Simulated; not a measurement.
System: bcc Na. Method: PBE0 (PAW).

Numerical settings: plane-wave cutoff 460 eV, 10×10×10 k mesh, Fermi–Dirac smearing 0.05 eV, scalar-relativistic PAW data made under PBE.

Energies at three volumes about the minimum:

```
V (Å³/atom)  E − E_lowest (meV/atom)
-----------  -----------------------
36.729                          0.67
37.671                          0.00
38.613                          0.45
```

Problem. Fit a parabola by hand: where is the minimum, what lattice constant follows, and what is the bulk modulus?

Solution. Slopes: (0.00 − 0.67)/(37.671 − 36.729) = -0.711 and (0.45 − 0.00)/(38.613 − 37.671) = 0.478 meV/Å³. Curvature E″ = 2 × (0.478 − (-0.711))/(38.613 − 36.729) = 1.262 meV/Å⁶. From the middle of the first interval, the slope vanishes at V0 = 37.2000 − (-0.711)/1.262 = 37.763 Å³/atom. B = V0 E″ = 37.763 × 1.262 meV/Å³ × 0.1602 GPa per meV/Å³ = 7.64 GPa. With 2 atoms in the cube, a = (2 × 37.763)^(1/3) = 4.227 Å. The full Birch–Murnaghan fit to all volumes gives V0 = 37.745 Å³/atom and B0 = 7.6 GPa.

Measured, for comparison: bulk modulus 7.9 GPa (0 K value with the zero-point phonon effect removed, sources range from 7.6 to 7.9; as tabulated in Mejia-Rodriguez and Trickey (2018), arXiv:1807.09216); lattice constant a 4.214 Å (static lattice: zero-point anharmonic expansion removed, sources range from 4.207 to 4.214; as tabulated in Mejia-Rodriguez and Trickey (2018), arXiv:1807.09216). Computed less measured: bulk modulus -3.8 % (+0.0 % to -3.8 % over the range).
